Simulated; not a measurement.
**AlH3 (singlet): wave-function methods side by side at distance Al1–H3 = 2.889 Å, cc-pVDZ**

Aim: climb from Hartree-Fock through coupled cluster and multireference methods for AlH3 (singlet) at one geometry and basis, and see what each rung misses.

Method: cc-pVDZ, core rule «outside noble gas», up to 5 orbitals frozen; program: unnamed code, Gaussian basis.

The runs, in order: UHF; CCSD(T) on RHF; CCSD(T) on UHF; BCCD(T) on RHF; CISD; CCSDT(Q) on RHF; CCSDT(Q) on UHF; CCSDTQ on RHF; CASSCF and MRCISD+Q, 2 electrons in 2 orbitals; CASSCF and NEVPT2, 2 electrons in 2 orbitals; CASSCF and MRCISD+Q, 6 electrons in 7 orbitals; CASSCF and MRCISD+Q(relaxed), 6 electrons in 7 orbitals; CASSCF and NEVPT2, 6 electrons in 7 orbitals; Full CI.

21 further runs of the same task are left out: 9 for a known fault of the program, 9 that didn't finish, 3 set aside as unsound or not needed.

### 1 The geometry

The geometry derives from a PBE0/def2-TZVP stationary point (not a proven minimum). One bond is set to the value named and the two fragments are kept rigid.

4 atoms, charge 0, spin multiplicity 1.

Atoms are counted from 1 here; the program's logs count them from 0.

Bond lengths: Al1–H2 1.586 Å, Al1–H4 1.586 Å. Angles: H2–Al1–H4 120.0°.

In the tables R marks a restricted determinant and U an unrestricted one; 'pair' is the active space of 2 electrons in 2 orbitals; 'valence' is the active space of 6 electrons in 7 orbitals; energies count from the table's Hartree-Fock row.

### 2 UHF

in.yaml reads:

```yaml
crystal:
  periodic: [false, false, false]
  atoms:
    - {symbol: Al, position_ang: [0.022247, -0.037701, 0.000077]}
    - {symbol: H, position_ang: [1.608023, -0.022650, -0.000006]}
    - {symbol: H, position_ang: [-1.445935, 2.450418, -0.005006]}
    - {symbol: H, position_ang: [-0.757606, -1.418546, 0.002950]}
basis:
  gaussian: {orbitals: cc-pVDZ}
magnetization: {spin_polarized: true, initial_magnetization: 0}
hamiltonian: {xc: hf}
output: {orbitals: {seedname: orbitals}}
```

The run is started by

```sh
$ dft run in.yaml --threads 1 --pin off --events-out ev --progress --plain --max-ram 2393MiB
```

Standard output:

```text
Functional definition: HF
  name "HF"
  cite "Fock, Z. Phys. 61, 126 (1930) doi:10.1007/BF01340294"
  parent pbe
  exchange = exact_x
  correlation = 0
308 factors; integrals over basis functions are off by at most 1.1e-3 eV
mean field evaluation 1: about -6625.2814 eV, gradient 7.6e0 eV
mean field evaluation 2: about -6625.2816 eV, gradient 7.6e0 eV
mean field evaluation 4: about -6626.1870 eV, gradient 5.1e-1 eV
mean field evaluation 8: about -6626.1914 eV, gradient 3.8e-5 eV
mean field evaluation 16: about -6626.9275 eV, gradient 6.3e-6 eV
mean field evaluation 32: about -6623.2690 eV, gradient 1.4e0 eV
mean field -6626.92748495 eV, -243.5350931790 hartree, gradient 6.2e-6 eV, S^2 0.749154; 2 other end points of the search recorded, 0 dependent functions left out
reference -6626.92748495 eV, -243.5350931790 hartree; 8, 8 occupied and 25, 25 virtual orbitals, 308 factors
Total energy: -6626.92748495 eV, -243.5350931790 hartree
```

It took 0.18 s on 1 thread of Arm Neoverse V2, shared host.

From the report: ⟨S²⟩ of the determinant 0.749 (pure singlet: 0.00). The determinant is far from a pure spin state, so its energy mixes those of several spin states (harmless only where they are near-degenerate, as at dissociation).

The unrestricted solution breaks the spin symmetry, so the restricted determinant is unstable here.

### 3 CCSD(T) on RHF

in.yaml: that of step 2 with these lines changed.

```diff
@@ -9,4 +9,4 @@
   gaussian: {orbitals: cc-pVDZ}
-magnetization: {spin_polarized: true, initial_magnetization: 0}
-hamiltonian: {xc: hf}
-output: {orbitals: {seedname: orbitals}}
+magnetization: {spin_polarized: false}
+correlation: {method: ccsd_t, electrons: outside_noble_gas}
+output: {forces: true}
```

Same command.

Standard output, cut to the lines that bear on the results:

```text
Functional definition: HF
  name "HF"
  cite "Fock, Z. Phys. 61, 126 (1930) doi:10.1007/BF01340294"
  parent pbe
[...]
308 factors; integrals over basis functions are off by at most 1.1e-3 eV
[...]
mean field -6626.19140718 eV, -243.5080428201 hartree, gradient 1.7e-6 eV, S^2 0.000000; 0 other end points of the search recorded, 0 dependent functions left out; unrestricted orbitals would lower it
5 core orbitals not correlated: weight in the atoms' cores, before any rotation towards them, 1.000 or more for the frozen orbitals, at most 0.000 for the correlated occupied ones
reference -6626.19140718 eV, -243.5080428201 hartree; 3, 3 occupied and 25, 25 virtual orbitals, 308 factors
second order -2.28198513 eV of doubles, -0.00000000 eV of singles
cycle   1  -2.84891282 eV  change   -5.7e-1 eV  update   9.7e-2
[...]
cycle  11  -3.31350695 eV  change    2.2e-6 eV  update   1.8e-6
perturbative correction -0.08864318 eV, -0.0032575768 hartree
[...]
Total energy: -6629.59355731 eV, -243.6330695313 hartree
Atom 0 at     0.022247    -0.037701     0.000077 Å, force    -0.712274     1.207086    -0.002466 eV/Å
Atom 1 at     1.608023    -0.022650    -0.000006 Å, force     0.029880     0.123077    -0.000255 eV/Å
Atom 2 at    -1.445935     2.450418    -0.005006 Å, force     0.804577    -1.363512     0.002785 eV/Å
Atom 3 at    -0.757606    -1.418546     0.002950 Å, force    -0.122183     0.033348    -0.000065 eV/Å
Dipole moment:     0.140402    -0.237939     0.000486 e Å
```

Wall time 0.36 s (1 thread of Arm Neoverse V2, shared host).

From the report: correlation -3.4022 eV; T1 0.041; largest double amplitude 0.31.

### 4 CCSD(T) on UHF

in.yaml: that of step 3 with these lines changed.

```diff
@@ -9,3 +9,3 @@
   gaussian: {orbitals: cc-pVDZ}
-magnetization: {spin_polarized: false}
+magnetization: {spin_polarized: true, initial_magnetization: 0}
 correlation: {method: ccsd_t, electrons: outside_noble_gas}
```

The command is unchanged.

Standard output, cut to the lines that bear on the results:

```text
Functional definition: HF
  name "HF"
  cite "Fock, Z. Phys. 61, 126 (1930) doi:10.1007/BF01340294"
  parent pbe
[...]
308 factors; integrals over basis functions are off by at most 1.1e-3 eV
[...]
mean field -6626.92748495 eV, -243.5350931790 hartree, gradient 3.3e-6 eV, S^2 0.749154; 7 other end points of the search recorded, 0 dependent functions left out
determinant -6626.92748495 eV, -243.5350931790 hartree, with singles and doubles -6629.41697137 eV, -243.6265801178 hartree
determinant -6624.76909789 eV, -243.4557739177 hartree, with singles and doubles -6627.03157613 eV, -243.5389184595 hartree
determinant -6626.19140718 eV, -243.5080428201 hartree, with singles and doubles -6629.50575105 eV, -243.6298427108 hartree
5 core orbitals not correlated: weight in the atoms' cores, before any rotation towards them, 1.000 or more for the frozen orbitals, at most 0.000 for the correlated occupied ones
reference -6626.92748495 eV, -243.5350931790 hartree; 3, 3 occupied and 25, 25 virtual orbitals, 308 factors
second order -1.62630411 eV of doubles, -0.00000000 eV of singles
cycle   1  -2.49187469 eV  change   -2.4e-3 eV  update   8.8e-3
[...]
cycle  14  -2.55639561 eV  change   -5.6e-7 eV  update   6.9e-7
perturbative correction -0.08035719 eV, -0.0029530721 hartree
[...]
Total energy: -6629.56423774 eV, -243.6319920570 hartree
Atom 0 at     0.022247    -0.037701     0.000077 Å, force    -0.731816     1.240205    -0.002534 eV/Å
Atom 1 at     1.608023    -0.022650    -0.000006 Å, force     0.007632     0.130125    -0.000269 eV/Å
Atom 2 at    -1.445935     2.450418    -0.005006 Å, force     0.841781    -1.426562     0.002914 eV/Å
Atom 3 at    -0.757606    -1.418546     0.002950 Å, force    -0.117597     0.056232    -0.000112 eV/Å
Dipole moment:     0.147134    -0.249347     0.000509 e Å
```

Wall time 1.2 s (1 thread of Arm Neoverse V2, shared host).

From the report: ⟨S²⟩ of the determinant 0.749 (pure singlet: 0.00); correlation -2.6368 eV; T1 0.110; largest double amplitude 0.36. The determinant is far from a pure spin state, so its energy mixes those of several spin states (harmless only where they are near-degenerate, as at dissociation).

### 5 BCCD(T) on RHF

in.yaml: that of step 4 with these lines changed.

```diff
@@ -9,4 +9,3 @@
   gaussian: {orbitals: cc-pVDZ}
-magnetization: {spin_polarized: true, initial_magnetization: 0}
-correlation: {method: ccsd_t, electrons: outside_noble_gas}
-output: {forces: true}
+magnetization: {spin_polarized: false}
+correlation: {method: bccd_t, electrons: outside_noble_gas}
```

Same command.

Standard output, cut to the lines that bear on the results:

```text
Functional definition: HF
  name "HF"
  cite "Fock, Z. Phys. 61, 126 (1930) doi:10.1007/BF01340294"
  parent pbe
[...]
308 factors; integrals over basis functions are off by at most 1.1e-3 eV
[...]
mean field -6626.19140718 eV, -243.5080428201 hartree, gradient 1.7e-6 eV, S^2 0.000000; 0 other end points of the search recorded, 0 dependent functions left out; unrestricted orbitals would lower it
5 core orbitals not correlated: weight in the atoms' cores, before any rotation towards them, 1.000 or more for the frozen orbitals, at most 0.000 for the correlated occupied ones
reference -6626.19140718 eV, -243.5080428201 hartree; 3, 3 occupied and 25, 25 virtual orbitals, 308 factors
second order -2.28198513 eV of doubles, -0.00000000 eV of singles
cycle   1  -2.87238575 eV  change   -5.9e-1 eV  update   9.7e-2
[...]
cycle  11  -3.30916936 eV  change    1.1e-6 eV  update   3.1e-6
perturbative correction -0.09035161 eV, -0.0033203602 hartree
Total energy: -6629.59092814 eV, -243.6329729112 hartree
```

Run time: 0.3 s. Hardware: 1 thread of Arm Neoverse V2, shared host.

From the report: correlation -3.3995 eV; largest double amplitude 0.31.

### 6 CISD

in.yaml: that of step 5 with these lines changed.

```diff
@@ -9,3 +9,2 @@
   gaussian: {orbitals: cc-pVDZ}
-magnetization: {spin_polarized: false}
-correlation: {method: bccd_t, electrons: outside_noble_gas}
+correlation: {active_space: {ras: {orbitals: [3, 0, 25], electrons: 6, max_holes: 2, max_particles: 2}, fixed_orbitals: true}}
```

Launched as before.

Standard output:

```text
Functional definition: HF
  name "HF"
  cite "Fock, Z. Phys. 61, 126 (1930) doi:10.1007/BF01340294"
  parent pbe
  exchange = exact_x
  correlation = 0
308 factors; integrals over basis functions are off by at most 1.1e-3 eV
mean field evaluation 1: about -6625.2814 eV, gradient 1.1e1 eV
mean field evaluation 2: about -6625.2816 eV, gradient 1.1e1 eV
mean field evaluation 4: about -6626.1870 eV, gradient 7.2e-1 eV
mean field evaluation 8: about -6626.1914 eV, gradient 5.2e-5 eV
mean field -6626.19140718 eV, -243.5080428201 hartree, gradient 1.7e-6 eV, S^2 0.000000; 0 other end points of the search recorded, 0 dependent functions left out
reference -6626.19140718 eV, -243.5080428201 hartree; 8, 8 occupied and 25, 25 virtual orbitals, 308 factors
state -6629.27217393 eV, -243.6212589097 hartree
Total energy: -6629.27217393 eV, -243.6212589097 hartree
```

It took 0.54 s on 1 thread of Arm Neoverse V2, shared host.

From the report: 2,272 determinants.

### 7 CCSDT(Q) on RHF

in.yaml: that of step 6 with these lines changed.

```diff
@@ -9,2 +9,3 @@
   gaussian: {orbitals: cc-pVDZ}
-correlation: {active_space: {ras: {orbitals: [3, 0, 25], electrons: 6, max_holes: 2, max_particles: 2}, fixed_orbitals: true}}
+magnetization: {spin_polarized: false}
+correlation: {method: ccsdt_q, electrons: outside_noble_gas}
```

The command is unchanged.

Standard output, cut to the lines that bear on the results:

```text
Functional definition: HF
  name "HF"
  cite "Fock, Z. Phys. 61, 126 (1930) doi:10.1007/BF01340294"
  parent pbe
[...]
589 factors; integrals over basis functions are off by at most 2.5e-7 eV
[...]
mean field -6626.19141806 eV, -243.5080432199 hartree, gradient 2.0e-6 eV, S^2 0.000000; 0 other end points of the search recorded, 0 dependent functions left out; unrestricted orbitals would lower it
5 core orbitals not correlated: weight in the atoms' cores, before any rotation towards them, 1.000 or more for the frozen orbitals, at most 0.000 for the correlated occupied ones
reference -6626.19141806 eV, -243.5080432199 hartree; 3, 3 occupied and 25, 25 virtual orbitals, 589 factors
second order -2.28207457 eV of doubles, -0.00000000 eV of singles
cycle   1  -2.84895198 eV  change   -5.7e-1 eV  update   1.0e-1
[...]
cycle  14  -3.42753675 eV  change    4.4e-7 eV  update   3.1e-7
perturbative correction -0.00433817 eV, -0.0001594248 hartree
Total energy: -6629.62329298 eV, -243.6341622969 hartree
```

Run time: 0.75 s. Hardware: 1 thread of Arm Neoverse V2, shared host.

From the report: correlation -3.4319 eV; T1 0.042; largest double amplitude 0.34.

### 8 CCSDT(Q) on UHF

in.yaml: that of step 7 with these lines changed.

```diff
@@ -9,3 +9,3 @@
   gaussian: {orbitals: cc-pVDZ}
-magnetization: {spin_polarized: false}
+magnetization: {spin_polarized: true, initial_magnetization: 0}
 correlation: {method: ccsdt_q, electrons: outside_noble_gas}
```

Launched as before.

Standard output, cut to the lines that bear on the results:

```text
Functional definition: HF
  name "HF"
  cite "Fock, Z. Phys. 61, 126 (1930) doi:10.1007/BF01340294"
  parent pbe
[...]
589 factors; integrals over basis functions are off by at most 2.5e-7 eV
[...]
mean field -6626.92751737 eV, -243.5350943705 hartree, gradient 2.5e-6 eV, S^2 0.749158; 7 other end points of the search recorded, 0 dependent functions left out
determinant -6626.92751737 eV, -243.5350943705 hartree, with singles and doubles -6629.41698834 eV, -243.6265807412 hartree
determinant -6624.76912943 eV, -243.4557750767 hartree, with singles and doubles -6627.03160689 eV, -243.5389195900 hartree
determinant -6626.19141806 eV, -243.5080432199 hartree, with singles and doubles -6629.50578168 eV, -243.6298438364 hartree
5 core orbitals not correlated: weight in the atoms' cores, before any rotation towards them, 1.000 or more for the frozen orbitals, at most 0.000 for the correlated occupied ones
reference -6626.92751737 eV, -243.5350943705 hartree; 3, 3 occupied and 25, 25 virtual orbitals, 589 factors
second order -1.62634241 eV of doubles, -0.00000000 eV of singles
cycle   1  -2.02107879 eV  change   -3.9e-1 eV  update   6.0e-2
[...]
cycle  23  -2.68988933 eV  change    1.4e-7 eV  update   8.0e-8
perturbative correction -0.00556008 eV, -0.0002043292 hartree
Total energy: -6629.62296678 eV, -243.6341503094 hartree
```

Run time: 3.8 s. Hardware: 1 thread of Arm Neoverse V2, shared host.

From the report: ⟨S²⟩ of the determinant 0.749 (pure singlet: 0.00); correlation -2.6954 eV; T1 0.132; largest double amplitude 0.45. The determinant is far from a pure spin state, so its energy mixes those of several spin states (harmless only where they are near-degenerate, as at dissociation).

### 9 CCSDTQ on RHF

in.yaml: that of step 8 with these lines changed.

```diff
@@ -9,3 +9,3 @@
   gaussian: {orbitals: cc-pVDZ}
-magnetization: {spin_polarized: true, initial_magnetization: 0}
-correlation: {method: ccsdt_q, electrons: outside_noble_gas}
+magnetization: {spin_polarized: false}
+correlation: {method: ccsdtq, electrons: outside_noble_gas}
```

Launched as before.

Standard output, cut to the lines that bear on the results:

```text
Functional definition: HF
  name "HF"
  cite "Fock, Z. Phys. 61, 126 (1930) doi:10.1007/BF01340294"
  parent pbe
[...]
589 factors; integrals over basis functions are off by at most 2.5e-7 eV
[...]
mean field -6626.19141806 eV, -243.5080432199 hartree, gradient 2.0e-6 eV, S^2 0.000000; 0 other end points of the search recorded, 0 dependent functions left out; unrestricted orbitals would lower it
5 core orbitals not correlated: weight in the atoms' cores, before any rotation towards them, 1.000 or more for the frozen orbitals, at most 0.000 for the correlated occupied ones
reference -6626.19141806 eV, -243.5080432199 hartree; 3, 3 occupied and 25, 25 virtual orbitals, 589 factors
second order -2.28207457 eV of doubles, -0.00000000 eV of singles
cycle   1  -2.84895198 eV  change   -5.7e-1 eV  update   1.0e-1
[...]
cycle  15  -3.43257644 eV  change    5.1e-7 eV  update   4.1e-7
Total energy: -6629.62399450 eV, -243.6341880773 hartree
```

Wall time 8.5 s (1 thread of Arm Neoverse V2, shared host).

From the report: correlation -3.4326 eV; T1 0.042; largest double amplitude 0.34.

### 10 CASSCF and MRCISD+Q, 2 electrons in 2 orbitals

in.yaml: that of step 9 with these lines changed.

```diff
@@ -9,3 +9,2 @@
   gaussian: {orbitals: cc-pVDZ}
-magnetization: {spin_polarized: false}
-correlation: {method: ccsdtq, electrons: outside_noble_gas}
+correlation: {method: fic_mrcisd_q, electrons: outside_noble_gas, active_space: {window: {electrons: 2, orbitals: 2}}}
```

Launched as before.

Standard output, cut to the lines that bear on the results:

```text
Functional definition: HF
  name "HF"
  cite "Fock, Z. Phys. 61, 126 (1930) doi:10.1007/BF01340294"
  parent pbe
[...]
308 factors; integrals over basis functions are off by at most 1.1e-3 eV
[...]
mean field -6626.19140718 eV, -243.5080428201 hartree, gradient 1.7e-6 eV, S^2 0.000000; 0 other end points of the search recorded, 0 dependent functions left out; unrestricted orbitals would lower it
reference -6626.19140718 eV, -243.5080428201 hartree; 8, 8 occupied and 25, 25 virtual orbitals, 308 factors
state -6627.48426012 eV, -243.5555542894 hartree
contracted CI cycle   1: correlation 0.00000000 eV, 0.0000000000 hartree, residual 1.03e1 eV
contracted CI cycle   2: correlation -1.99366614 eV, -0.0732658793 hartree, residual 1.52e0 eV
contracted CI cycle   3: correlation -2.04470345 eV, -0.0751414658 hartree, residual 3.96e-1 eV
contracted CI cycle   4: correlation -2.04939804 eV, -0.0753139889 hartree, residual 1.57e-1 eV
contracted CI cycle   5: correlation -2.04998910 eV, -0.0753357101 hartree, residual 5.32e-2 eV
contracted CI cycle   6: correlation -2.05006025 eV, -0.0753383247 hartree, residual 1.95e-2 eV
contracted CI cycle   7: correlation -2.05007057 eV, -0.0753387038 hartree, residual 6.67e-3 eV
contracted CI cycle   8: correlation -2.05007151 eV, -0.0753387386 hartree, residual 2.17e-3 eV
contracted CI cycle   9: correlation -2.05007160 eV, -0.0753387418 hartree, residual 6.35e-4 eV
state -6627.48426012 eV, -243.5555542894 hartree; corrected -6629.64266390 eV, -243.6348741653 hartree
Total energy: -6629.64266390 eV, -243.6348741653 hartree
```

Run time: 0.33 s. Hardware: 1 thread of Arm Neoverse V2, shared host.

From the report: 4 determinants; active occupations 1.75, 0.25.

### 11 CASSCF and NEVPT2, 2 electrons in 2 orbitals

in.yaml: that of step 10 with these lines changed.

```diff
@@ -9,2 +9,2 @@
   gaussian: {orbitals: cc-pVDZ}
-correlation: {method: fic_mrcisd_q, electrons: outside_noble_gas, active_space: {window: {electrons: 2, orbitals: 2}}}
+correlation: {method: sc_nevpt2, electrons: outside_noble_gas, active_space: {window: {electrons: 2, orbitals: 2}}}
```

Launched as before.

Standard output:

```text
Functional definition: HF
  name "HF"
  cite "Fock, Z. Phys. 61, 126 (1930) doi:10.1007/BF01340294"
  parent pbe
  exchange = exact_x
  correlation = 0
308 factors; integrals over basis functions are off by at most 1.1e-3 eV
mean field evaluation 1: about -6625.2814 eV, gradient 1.1e1 eV
mean field evaluation 2: about -6625.2816 eV, gradient 1.1e1 eV
mean field evaluation 4: about -6626.1870 eV, gradient 7.2e-1 eV
mean field evaluation 8: about -6626.1914 eV, gradient 5.2e-5 eV
mean field -6626.19140718 eV, -243.5080428201 hartree, gradient 1.7e-6 eV, S^2 0.000000; 0 other end points of the search recorded, 0 dependent functions left out; unrestricted orbitals would lower it
reference -6626.19140718 eV, -243.5080428201 hartree; 8, 8 occupied and 25, 25 virtual orbitals, 308 factors
state -6627.48426012 eV, -243.5555542894 hartree
state -6627.48426012 eV, -243.5555542894 hartree; corrected -6629.04293435 eV, -243.6128345108 hartree
Total energy: -6629.04293435 eV, -243.6128345108 hartree
```

It took 0.24 s on 1 thread of Arm Neoverse V2, shared host.

From the report: 4 determinants; active occupations 1.75, 0.25.

### 12 CASSCF and MRCISD+Q, 6 electrons in 7 orbitals

in.yaml: that of step 11 with these lines changed.

```diff
@@ -9,2 +9,2 @@
   gaussian: {orbitals: cc-pVDZ}
-correlation: {method: sc_nevpt2, electrons: outside_noble_gas, active_space: {window: {electrons: 2, orbitals: 2}}}
+correlation: {method: fic_mrcisd_q, electrons: outside_noble_gas, active_space: {window: {electrons: 6, orbitals: 7}, shells: [{species: Al, l: s, shell: 3}, {species: Al, l: p, shell: 3}, {species: H, l: s, shell: 1}]}}
```

Launched as before.

Standard output, cut to the lines that bear on the results:

```text
Functional definition: HF
  name "HF"
  cite "Fock, Z. Phys. 61, 126 (1930) doi:10.1007/BF01340294"
  parent pbe
[...]
589 factors; integrals over basis functions are off by at most 2.5e-7 eV
[...]
mean field -6626.19141806 eV, -243.5080432199 hartree, gradient 2.0e-6 eV, S^2 0.000000; 0 other end points of the search recorded, 0 dependent functions left out; unrestricted orbitals would lower it
reference -6626.19141806 eV, -243.5080432199 hartree; 8, 8 occupied and 25, 25 virtual orbitals, 589 factors
state -6628.34971173 eV, -243.5873590495 hartree
contracted CI cycle   1: correlation 0.00000000 eV, 0.0000000000 hartree, residual 8.18e0 eV
contracted CI cycle   2: correlation -1.16874676 eV, -0.0429506514 hartree, residual 1.83e0 eV
contracted CI cycle   3: correlation -1.23162128 eV, -0.0452612471 hartree, residual 5.15e-1 eV
contracted CI cycle   4: correlation -1.23569966 eV, -0.0454111248 hartree, residual 1.30e-1 eV
contracted CI cycle   5: correlation -1.23596407 eV, -0.0454208417 hartree, residual 3.24e-2 eV
contracted CI cycle   6: correlation -1.23598271 eV, -0.0454215267 hartree, residual 8.59e-3 eV
contracted CI cycle   7: correlation -1.23598394 eV, -0.0454215721 hartree, residual 2.34e-3 eV
contracted CI cycle   8: correlation -1.23598404 eV, -0.0454215756 hartree, residual 6.82e-4 eV
state -6628.34971173 eV, -243.5873590495 hartree; corrected -6629.62262891 eV, -243.6341378929 hartree
Total energy: -6629.62262891 eV, -243.6341378929 hartree
Checks for a lower state left out: starts, orbital_swaps
```

Wall time 1.1 s (1 thread of Arm Neoverse V2, shared host).

From the report: 321 determinants; active occupations 1.98, 1.97, 1.75, 0.25, 0.03, 0.02, 0.01.

(Continued in part 2 of 2.)
